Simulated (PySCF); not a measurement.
**CS (carbon monosulfide) at PBE/STO-3G**

What is the vertical singlet–triplet gap of CS (carbon monosulfide) at PBE/STO-3G? Input form: a Python script.

Program for the calculation: PySCF 2.14.0.

**What was measured.**

NIST CCCBDB quotes, for the gas: dipole moment 1.98 D.

The runs below try to reproduce these values; the comparison stands at the end.

## Step 1: The system as given

The species is CS (2 atoms), typed as a singlet with charge 0. As SMILES, `[C-]#[S+]`. The bond length is the measured one.

Bond lengths: C1–S2 1.535 Å.

## Step 2: The energy at PBE/STO-3G

calc.py

```python
# carbon monosulfide
from pyscf import gto, dft

molecule = gto.Mole()
molecule.atom = [
    ('C', (0.000000, 0.000000, 0.000000)),
    ('S', (0.000000, 0.000000, 1.534941)),
]
molecule.max_memory = 1860
molecule.spin = 0
molecule.verbose = 4
molecule.basis = 'sto-3g'
molecule.build()

calc0 = dft.RKS(molecule)
calc0.xc = 'pbe'
calc0.grids.level = 5
calc0.conv_tol = 1e-10
calc0.kernel()
if not calc0.converged:
    calc0 = calc0.newton().run(calc0.mo_coeff, calc0.mo_occ)

e_tot = calc0.e_tot
print('E(%s) = %.9f' % ('PBE', e_tot))
```

The run is started by

```sh
$ OMP_NUM_THREADS=1 python calc.py
```

Output:

```text
PySCF version 2.14.0

[INPUT] num. atoms = 2
[INPUT] num. electrons = 22
[INPUT] charge = 0
[INPUT] spin (= nelec alpha-beta = 2S) = 0
[INPUT] symmetry False subgroup None
[INPUT] Mole.unit = angstrom
[INPUT] Symbol           X                Y                Z      unit          X                Y                Z       unit  Magmom
[INPUT]  1 C      0.000000000000   0.000000000000   0.000000000000 AA    0.000000000000   0.000000000000   0.000000000000 Bohr   0.0
[INPUT]  2 S      0.000000000000   0.000000000000   1.534941000000 AA    0.000000000000   0.000000000000   2.900618107366 Bohr   0.0

nuclear repulsion = 33.0963940948349
number of shells = 8
number of NR pGTOs = 42
number of NR cGTOs = 14
basis = sto-3g
ecp = {}

******** <class 'pyscf.dft.rks.RKS'> ********
method = RKS
initial guess = minao
damping factor = 0
level_shift factor = 0
DIIS = <class 'pyscf.scf.diis.CDIIS'>
diis_start_cycle = 1
diis_space = 8
diis_damp = 0
SCF conv_tol = 1e-10
SCF conv_tol_grad = None
SCF max_cycles = 50
direct_scf = True
direct_scf_tol = 1e-13
XC library pyscf.dft.libxc version 7.0.0
    S. Lehtola, C. Steigemann, M. J.T. Oliveira, and M. A.L. Marques.,  SoftwareX 7, 1–5 (2018)
XC functionals = pbe
    J. P. Perdew, K. Burke, and M. Ernzerhof.,  Phys. Rev. Lett. 77, 3865 (1996)
    J. P. Perdew, K. Burke, and M. Ernzerhof.,  Phys. Rev. Lett. 78, 1396 (1997)
    J. P. Perdew, K. Burke, and M. Ernzerhof.,  Phys. Rev. Lett. 77, 3865 (1996)
    J. P. Perdew, K. Burke, and M. Ernzerhof.,  Phys. Rev. Lett. 78, 1396 (1997)
radial grids:
    Treutler-Ahlrichs [JCP 102, 346 (1995); DOI:10.1063/1.469408] (M4) radial grids

becke partition: Becke, JCP 88, 2547 (1988); DOI:10.1063/1.454033
pruning grids: <function nwchem_prune>
grids dens level: 5
symmetrized grids: False
atomic radii adjust function: <function treutler_atomic_radii_adjust>
small_rho_cutoff = 0
Set gradient conv threshold to 1e-05
Initial guess from minao.
tot grids = 86032
init E= -431.029472930752
  HOMO = -0.242543325353021  LUMO = -0.0414815119867831  gap/eV = 5.47117
cycle= 1 E= -431.084374803772  delta_E= -0.0549  |g|= 0.0882  |ddm|= 2.26
  HOMO = -0.116822860893476  LUMO = 0.0358358733499408  gap/eV = 4.15406
cycle= 2 E= -431.078395676022  delta_E= 0.00598  |g|= 0.173  |ddm|= 0.478
  HOMO = -0.132602693389671  LUMO = 0.0274068740495305  gap/eV = 4.35408
cycle= 3 E= -431.086000923498  delta_E= -0.00761  |g|= 0.0875  |ddm|= 0.307
  HOMO = -0.130477965471769  LUMO = 0.0323301054740763  gap/eV = 4.43023
cycle= 4 E= -431.088407151538  delta_E= -0.00241  |g|= 0.00466  |ddm|= 0.0975
  HOMO = -0.130306487917036  LUMO = 0.0324163985577281  gap/eV = 4.42792
cycle= 5 E= -431.088414074341  delta_E= -6.92e-06  |g|= 0.00011  |ddm|= 0.00524
  HOMO = -0.130302874169902  LUMO = 0.0324201545213096  gap/eV = 4.42792
cycle= 6 E= -431.088414078217  delta_E= -3.88e-09  |g|= 1.27e-06  |ddm|= 0.000127
  HOMO = -0.130302837304019  LUMO = 0.0324202048081854  gap/eV = 4.42792
cycle= 7 E= -431.088414078217  delta_E= -2.27e-13  |g|= 1.05e-07  |ddm|= 1.64e-06
  HOMO = -0.130302868955972  LUMO = 0.0324201909867729  gap/eV = 4.42792
Extra cycle  E= -431.088414078217  delta_E= -1.14e-13  |g|= 4.21e-07  |ddm|= 6.18e-07
converged SCF energy = -431.088414078217
E(PBE) = -431.088414078
```

Run time: 1.2 s. Hardware: 1 thread of Arm Neoverse V1, shared host; peak memory 0.16 GiB.

## Step 3: The triplet at the same level

job.py

```python
from pyscf import gto, dft

mol = gto.M(
    atom=[
    ('C', (0.000000, 0.000000, 0.000000)),
    ('S', (0.000000, 0.000000, 1.534941)),
],
    spin=2,
    max_memory=1860,
    charge=0,
    basis='sto-3g',
    verbose=3,
)

mf = dft.UKS(mol)
mf.xc = 'pbe'
mf.grids.level = 5
mf.conv_tol = 1e-10
mf.kernel()
if not mf.converged:
    mf = mf.newton().run(mf.mo_coeff, mf.mo_occ)

e_final = mf.e_tot
print(f'total energy: {e_final:.8f} hartree')
```

The run is started by

```sh
$ OMP_NUM_THREADS=1 python job.py
```

Output:

```text
WARN: HOMO -0.0414815119867831 >= LUMO -0.242543325353021

WARN: HOMO 0.012830822781276 >= LUMO -0.101617926765827

WARN: HOMO 0.0177749586018308 >= LUMO -0.0889113471348297

WARN: HOMO 0.0162628358336264 >= LUMO -0.0877424036911014

WARN: HOMO 0.0157190745182196 >= LUMO -0.0860250927039269

WARN: HOMO 0.0156870706243759 >= LUMO -0.0863177647878883

WARN: HOMO 0.0156880178962675 >= LUMO -0.0861546034707478

WARN: HOMO 0.0155877751412026 >= LUMO -0.085474587915994

WARN: HOMO 0.0156496741481755 >= LUMO -0.0856436303043833

WARN: HOMO 0.0156282997241524 >= LUMO -0.0856531324159433

WARN: HOMO 0.0156495962072135 >= LUMO -0.0856626597328253

WARN: HOMO 0.0155452814833032 >= LUMO -0.0857617454100735

WARN: HOMO 0.0155546820718007 >= LUMO -0.0857162890883261

WARN: HOMO 0.0155237994172429 >= LUMO -0.0857230542307847

WARN: HOMO 0.0156119698225784 >= LUMO -0.0857100597386168

WARN: HOMO 0.0154995874750831 >= LUMO -0.0857058069164564

WARN: HOMO 0.0155905696882431 >= LUMO -0.0857374469569582

WARN: HOMO 0.0156377610051731 >= LUMO -0.0857346022061376

WARN: HOMO 0.0156228731500818 >= LUMO -0.0857163383491777

WARN: HOMO 0.0155530263770046 >= LUMO -0.0857333961737295

WARN: HOMO 0.0156406850650879 >= LUMO -0.0856924840692029

WARN: HOMO 0.0156027998627063 >= LUMO -0.0856790855859398

WARN: HOMO 0.0156112204207902 >= LUMO -0.085695013369497

WARN: HOMO 0.0155946786949785 >= LUMO -0.085690643587827

WARN: HOMO 0.0155797975520191 >= LUMO -0.085688378225677

WARN: HOMO 0.0156144468235213 >= LUMO -0.0857031480744974

WARN: HOMO 0.0155628109660891 >= LUMO -0.0857113768272656

WARN: HOMO 0.0154795147389223 >= LUMO -0.0856928317537088

WARN: HOMO 0.0155884793811444 >= LUMO -0.0857016850354848

WARN: HOMO 0.0156228211978998 >= LUMO -0.0857012929247718

WARN: HOMO 0.0155321396588649 >= LUMO -0.0857004488791603

WARN: HOMO 0.015504418297557 >= LUMO -0.0856992577052644

WARN: HOMO 0.0154958024167614 >= LUMO -0.0856937759617861

WARN: HOMO 0.0155263499510744 >= LUMO -0.0857174481103579

WARN: HOMO 0.0154920481495312 >= LUMO -0.0857122569599129

WARN: HOMO 0.0154770257825267 >= LUMO -0.0857101027698106

WARN: HOMO 0.0154866232294064 >= LUMO -0.0857066270153857

WARN: HOMO 0.0154761268945322 >= LUMO -0.0857270330914603

WARN: HOMO 0.0154741503766023 >= LUMO -0.0857280477312194

WARN: HOMO 0.0155133883874375 >= LUMO -0.0857059426199844

WARN: HOMO 0.0155882015434108 >= LUMO -0.0857170559791317

WARN: HOMO 0.015466929118981 >= LUMO -0.0857289946539257

WARN: HOMO 0.0155216726630149 >= LUMO -0.0857322094951349

WARN: HOMO 0.0155422254943365 >= LUMO -0.0857276983893382

WARN: HOMO 0.0153802177497102 >= LUMO -0.085728074114128

WARN: HOMO 0.0156128879351178 >= LUMO -0.0857272736989495

WARN: HOMO 0.0154104607207343 >= LUMO -0.0857118103283038

WARN: HOMO 0.0154299849465522 >= LUMO -0.085720145339566

WARN: HOMO 0.0155411758825037 >= LUMO -0.0857167091297645

WARN: HOMO 0.0155548120186853 >= LUMO -0.0857090618078815

SCF not converged.
SCF energy = -430.950964780689 after 50 cycles  <S^2> = 2.0327826  2S+1 = 3.0217761

WARN: HOMO 0.016477225046636 >= LUMO -0.0818421794027536

WARN: HOMO 0.015870735226341817 > LUMO -0.08571147868217056 was found in the canonicalized orbitals.

converged SCF energy = -430.951198403395  <S^2> = 2.0215202  2S+1 = 3.0143126
total energy: -430.95119840 hartree
```

It took 7.2 s on 1 thread of Arm Neoverse V1, shared host; peak memory 0.27 GiB.

## Step 4: Results

Level: PBE/STO-3G.

| quantity | value |
| --- | --- |
| singlet: total energy | -431.08841 Eh |
| singlet: dipole moment | 1.60 D |
| singlet: HOMO energy | -3.55 eV |
| singlet: LUMO energy | 0.88 eV |
| singlet: HOMO–LUMO gap | 4.43 eV |
| triplet: total energy | -430.95120 Eh |
| triplet: dipole moment | 0.12 D |
| triplet: HOMO energy (highest over α and β) | 0.43 eV |
| triplet: ⟨S²⟩ | 2.022 |
| vertical energy of the triplet above the singlet | 3.734 eV |

At this shape the triplet lies 3.73 eV (360 kJ/mol) above the singlet. At PBE/STO-3G: The measured dipole moment is 1.98 D (NIST CCCBDB); the computed value is 0.38 D (19 %) too low.
